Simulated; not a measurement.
**Pressure gauges and gaskets: equation-of-state parameters at work**

Candidates compared on computed values. Bulk modulus and its pressure derivative give the pressure that a small compression needs; a soft, simple solid makes a sensitive pressure gauge, a stiff one a good anvil or seat.

The reference row is MgO. Hydrostatic compression by 3 % of the volume (V₀/V = 1.0309), no change of phase.

Data:

Methods, by column: B₀, B₀′: r²SCAN, Birch–Murnaghan fit of energy against volume; volume per atom: r²SCAN, relaxed cell.

Model: linear estimate = B₀ × compression; P = (B₀/B₀′)[(V₀/V)^B₀′ − 1]; modulus under load = B₀ + B₀′P; relative pressure = P/P_ref.

```csv
crystal,B₀ (GPa),B₀′,V (Å³/atom),measured B₀ (GPa),linear estimate (GPa),Murnaghan pressure (GPa),modulus there (GPa),pressure (relative)
bcc K,3.45,3.7,76.39,3.75,0.10,0.1111,3.86,0.021
hcp Tl,31.1,6.0,30.07,–,0.93,1.038,37.3,0.192
"MgO (rock salt), reference",167,4.1,9.29,170,5.0,5.413,189,1.00
LiH (rock salt),36.2,3.3,8.03,40.1,1.1,1.159,40.0,0.21
```

Runs started from generated or typed cells of the structure named: bcc K; hcp Tl; MgO. Spin–orbit coupling is left out unless named.

Worked example:

The steps for bcc K:

linear estimate: 3.45 × 3/100 = 0.10 GPa; P = (3.45/3.7) × (1.0309^3.7 − 1) = 0.1111 GPa; modulus there: 3.45 + 3.7 × 0.1111 = 3.86 GPa; relative pressure: 0.1111/5.413 = 0.021.

Worked for MgO:

linear estimate: 167 × 3/100 = 5.0 GPa; P = (167/4.1) × (1.0309^4.1 − 1) = 5.413 GPa; modulus there: 167 + 4.1 × 5.413 = 189 GPa.

Result:

Ranking by relative pressure, highest first: MgO (1.00 ± 0.050), LiH (0.21 ± 0.011), hcp Tl (0.192 ± 0.0097), bcc K (0.021 ± 0.0010). The ± follows from allowances picked for this note (B₀ 5 %, B₀′ 0.4), carried to first order and added in quadrature, each row's own inputs moving alone; ≈ joins neighbours closer than their two ± added in quadrature.

B₀, computed minus measured: bcc K −8 %, MgO −2 %, LiH −10 %. With the measured B₀ in place of the computed one, relative pressure becomes MgO 1.00, LiH 0.23, bcc K 0.022, the same order as before.

Caveats:

B₀′ is the least certain number of such a fit, often by half a unit. Where several phases of a formula are at hand, those over 0.1 eV/atom above the lowest were not drawn (by r²SCAN where it compared them, else by the largest value; a layered or molecular lowest phase counts only with a dispersion term); other phases could lie lower still. The rows are a sample and no shortlist: familiar crystals first, some related and some not, whatever their agreement with measurement; tables with many equal figures were not kept. Limits of the draw: no layered crystals, B₀′ of 2 to 8; no unfamiliar magnets, and cubic perovskites only if shown or known to be stable. As a rule kept out of such tables: 4f compounds, open-shell compounds run without a Hubbard term, cells found unstable in the tests at hand, cells close to a higher symmetry, and runs set to a pressure or over 12 % in volume from the crystal's fullest run. A dash marks a value that is not given here.

A measured value of the kinds listed is shown where the reference table holds a checked lead value of that kind for the structure, not marked there as doubtful, approximate or recalled, whatever its agreement with ours; values from the Materials Project, the COD, web pages and sources after 2024 are not used, and direct gaps only where our runs find the gap direct. Sources of the measured entries: bcc K B₀ (static lattice; corrected for temperature and zero-point phonon effects), as given in Levämäki et al. 2014, arXiv:1402.3671. MgO B₀ (static lattice; 0 K value with the zero-point phonon effect removed), LiH B₀ (static lattice; 0 K value with the zero-point phonon effect removed), as given in Mejia-Rodriguez et al. 2018, arXiv:1807.09216.
